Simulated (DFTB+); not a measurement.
DFTB+ input (SCC-DFTB): The folder sk holds the Slater-Koster set scc that CP2K ships.

```
Geometry = xyzFormat {
10

C     -0.00677442     1.13492425     0.30903550
C      0.00621328    -1.13287317     0.31648329
C      0.74276151     0.00321406    -0.31659517
C     -0.74219232    -0.00529457    -0.31789940
H     -0.00831064     1.23676748     1.39372236
H     -0.01170322     2.07740938    -0.22784986
H      0.00580282    -1.22760088     1.40181571
H      0.01209977    -2.07885887    -0.21420004
H      1.42548386     0.00439170    -1.14856569
H     -1.42342090    -0.01193223    -1.15106786
}
Hamiltonian = DFTB {
  SCC = Yes
  SCCTolerance = 1e-8
  MaxSCCIterations = 300
  Charge = 0
  SlaterKosterFiles = Type2FileNames {
    Prefix = "sk/"
    Separator = ""
    Suffix = ".spl"
    LowerCaseTypeName = Yes
  }
  MaxAngularMomentum {
    C = "p"
    H = "s"
  }
  Filling = Fermi { Temperature [K] = 0 }
}
ParserOptions { ParserVersion = 14 }
```

Output:

```
|===============================================================================
|
|  DFTB+ development version
|
|  Copyright (C) 2006 - 2025  DFTB+ developers group
|
|===============================================================================
|
|  When publishing results obtained with DFTB+, please cite the following
|  reference:
|
|    Recent Developments in DFTB+, a Software Package for Efficient Atomistic
|    Quantum Mechanical Simulations, J. Phys. Chem. A 129, 5373−5390 (2025).
|    [https://doi.org/10.1021/acs.jpca.5c01146]
|
|  You should also cite additional publications crediting the parametrization
|  data you use. Please consult the documentation of the SK-files for the
|  references.
|
|===============================================================================

Reading input file 'dftb_in.hsd'
Parser version: 14

--------------------------------------------------------------------------------
Reading SK-files:
./sk/cc.spl
./sk/ch.spl
./sk/hh.spl
Done.

Processed input in HSD format written to 'dftb_pin.hsd'

Starting initialization...
--------------------------------------------------------------------------------
Mode:                        Static calculation
Self consistent charges:     Yes
SCC-tolerance:                 0.100000E-07
Max. scc iterations:                    300
Shell resolved Hubbard:      No
Spin polarisation:           No
Nr. of up electrons:            11.000000
Nr. of down electrons:          11.000000
Periodic boundaries:         No
Electronic solver:           Relatively robust
Mixer:                       Broyden mixer
Mixing parameter:                  0.200000
Nr. of chrg. vec. in memory:            300
Max. SCC-cycles:                        300
Electronic temperature:              0.100000E-07 H      0.272114E-06 eV
Initial charges:             Set automatically (system chrg:   0.000E+00)
Included shells:             C:  s, p
                             H:  s
Extra options:
                             Mulliken analysis

--------------------------------------------------------------------------------

***  Geometry step: 0

 iSCC Total electronic   Diff electronic      SCC error
    1   -0.92060662E+01    0.00000000E+00    0.18353971E+00
    2   -0.92082487E+01   -0.92060662E+01    0.12371207E+00
    3   -0.92101495E+01   -0.21825780E-02    0.43443424E-02
    4   -0.92101516E+01   -0.19007268E-02    0.12366590E-02
    5   -0.92101518E+01   -0.21532086E-05    0.39728860E-03
    6   -0.92101518E+01   -0.19911547E-06    0.25874003E-04
    7   -0.92101518E+01   -0.12966174E-07    0.10892671E-04
>> Charges saved for restart in charges.bin
    8   -0.92101518E+01   -0.87469587E-10    0.35774708E-08

Total Energy:                       -9.0102919373 H         -245.1825 eV
Extrapolated to 0K:                 -9.0102919373 H         -245.1825 eV
Total Mermin free energy:           -9.0102919373 H         -245.1825 eV
Force related energy:               -9.0102919373 H         -245.1825 eV

 Fermi distribution function

Calculation with static geometry

********************************************************************************
 iSCC Total electronic   Diff electronic      SCC error
    8   -0.92101518E+01   -0.87469587E-10    0.35774708E-08
********************************************************************************

 Total charge:    -0.00000000

 Atomic gross charges (e)
 Atom           Charge
    1      -0.08985253
    2      -0.08985254
    3      -0.11290538
    4      -0.11290539
    5       0.05647650
    6       0.05624654
    7       0.05647650
    8       0.05624654
    9       0.09003488
   10       0.09003488

Nr. of electrons (up):     22.00000000
Atom populations (up)
 Atom       Population
    1       4.08985253
    2       4.08985254
    3       4.11290538
    4       4.11290539
    5       0.94352350
    6       0.94375346
    7       0.94352350
    8       0.94375346
    9       0.90996512
   10       0.90996512

l-shell populations (up)
 Atom Sh.   l       Population
    1   1   0       1.22006618
    1   2   1       2.86978635
    2   1   0       1.22006618
    2   2   1       2.86978636
    3   1   0       1.20550331
    3   2   1       2.90740207
    4   1   0       1.20550331
    4   2   1       2.90740208
    5   1   0       0.94352350
    6   1   0       0.94375346
    7   1   0       0.94352350
    8   1   0       0.94375346
    9   1   0       0.90996512
   10   1   0       0.90996512

Orbital populations (up)
 Atom Sh.   l   m       Population  Label
    1   1   0   0       1.22006618  s
    1   2   1  -1       0.86741565  p_y
    1   2   1   0       0.92114600  p_z
    1   2   1   1       1.08122470  p_x
    2   1   0   0       1.22006618  s
    2   2   1  -1       0.86805553  p_y
    2   2   1   0       0.92050512  p_z
    2   2   1   1       1.08122571  p_x
    3   1   0   0       1.20550331  s
    3   2   1  -1       0.91946725  p_y
    3   2   1   0       1.07838180  p_z
    3   2   1   1       0.90955302  p_x
    4   1   0   0       1.20550331  s
    4   2   1  -1       0.91945495  p_y
    4   2   1   0       1.07780688  p_z
    4   2   1   1       0.91014025  p_x
    5   1   0   0       0.94352350  s
    6   1   0   0       0.94375346  s
    7   1   0   0       0.94352350  s
    8   1   0   0       0.94375346  s
    9   1   0   0       0.90996512  s
   10   1   0   0       0.90996512  s

Fermi level:                        -0.0757278148 H           -2.0607 eV
Band energy:                        -8.7277307823 H         -237.4936 eV
TS:                                  0.0000000000 H            0.0000 eV
Band free energy (E-TS):            -8.7277307823 H         -237.4936 eV
Extrapolated E(0K):                 -8.7277307823 H         -237.4936 eV
Input / Output electrons (q):     22.0000000000     22.0000000000

Energy H0:                          -9.2145583377 H         -250.7409 eV
Energy SCC:                          0.0044065023 H            0.1199 eV
Total Electronic energy:            -9.2101518354 H         -250.6210 eV
Repulsive energy:                    0.1998598981 H            5.4385 eV
Total energy:                       -9.0102919373 H         -245.1825 eV
Extrapolated to 0:                  -9.0102919373 H         -245.1825 eV
Total Mermin free energy:           -9.0102919373 H         -245.1825 eV
Force related energy:               -9.0102919373 H         -245.1825 eV

Non-constrained calculation

SCC converged

Dipole moment:    0.00009933   -0.00036308   -0.11072925 au
Dipole moment:    0.00025248   -0.00092286   -0.28144570 Debye
```
